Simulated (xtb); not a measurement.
# LiCl (SMILES [Li][Cl]) at GFN1-xTB

Aim: a geometry optimisation of LiCl. 

The results are computed with xtb 6.7.1 later snapshot.

1 further run of the same task is left out (set aside as unsound or not needed).

## (1) Starting point

The species is LiCl (2 atoms), meant as a singlet with charge 0. SMILES: `[Li][Cl]`. Geometry: relaxed at PBE0-D4/def2-TZVP. The run starts from this shape.

Bond lengths: Li1–Cl2 2.014 Å.

## (2) A geometry optimisation at GFN1-xTB

Input file start.xyz:

```xyz
2
start
Li     0.85706    -0.30611     0.43080
Cl    -0.85706     0.30611    -0.43080
```

Run with:

```console
xtb start.xyz --gfn 1 -o vtight --parallel 1 > out.txt 2> xtb.err
```

Q: Predict the results. Wanted: total energy at the end; dipole moment; HOMO energy; LUMO energy; HOMO–LUMO gap; bond length; dispersion energy.

Computed results:

Level: GFN1-xTB.

| quantity | value |
| --- | --- |
| total energy at the end | -4.65634 Eh |
| dipole moment | 6.32 D |
| HOMO energy | -12.61 eV |
| LUMO energy | -7.46 eV |
| HOMO–LUMO gap | 5.15 eV |
| bond length | 1.953 Å |
| dispersion energy | -0.60 kJ/mol |

At the final geometry: Bond lengths: Li1–Cl2 1.953 Å. The optimisation took 6 steps and changed the energy by -0.019 eV. Experiment gives 2.021 Å for the bond length (Huber and Herzberg, Constants of Diatomic Molecules), so the computed value is 0.068 Å (3 %) too low.

**Sources of the measured values.**

Huber and Herzberg, Constants of Diatomic Molecules quotes, for the gas: bond length 2.02067 Å.

Timing: a run of the xtb calculation behind this (2 atoms in its input) took 0.03 s of wall time on one thread of Arm Neoverse N1. The host was shared with other jobs, which can slow a run.
